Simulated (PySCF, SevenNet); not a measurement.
For zinc-blende InAs, the machine-learned potential SevenNet-l3i5 (trained on PBE and PBE+U data) gives:

equilibrium lattice constant a: 6.192 Å
bulk modulus B0: 49.1 GPa

Task: What does Hartree–Fock in PySCF (GTH pseudopotentials, Gaussian basis) give for the same quantities?

Result: 
- lattice constant a: 6.166 Å (decreases by 0.4 %)
- bulk modulus: 65.2 GPa (increases by 33 %)

For comparison: lattice constant a 6.047 Å (measured, static lattice: zero-point anharmonic expansion removed; as tabulated in Mejia-Rodriguez and Trickey (2018), arXiv:1807.09216); bulk modulus 58.6 GPa (measured, 0 K value with the zero-point phonon effect removed; as tabulated in Mejia-Rodriguez and Trickey (2018), arXiv:1807.09216).

Changes are worked out from the printed values.

Unless a cell is named, each level is at its own relaxed cell (SevenNet-l3i5 29.67, Hartree–Fock 29.31 Å³/atom).
